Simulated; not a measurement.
SnS (Pnma, No. 62) was calculated with r²SCAN+rVV10 (PAW).

Settings: plane-wave cutoff 500 eV, 10×10×4 k mesh (along the axes of the cell as run), Fermi–Dirac smearing 0.05 eV, scalar-relativistic PAW data made under PBE.

Computed at the level's own relaxed cell.

### Question
Give the computed equilibrium volume per atom and band gap.

### Answer

* **equilibrium volume per atom**: 24.56 Å³/atom
* **band gap**: 1.07 eV (on the SCF k mesh)

Measured, for comparison: band gap 1.08 eV (temperature not stated, not corrected to a static lattice, compiled measured gap; kind and temperature not stated; as tabulated in Kothakonda et al. (2022), arXiv:2208.02841).

Note: the relaxation could not lower the start's symmetry, so the cell can be a saddle point above a distorted one.

Spin–orbit coupling is not included.

Static lattice: no zero-point or thermal effects.

The result took around 15 core-minutes (rough).
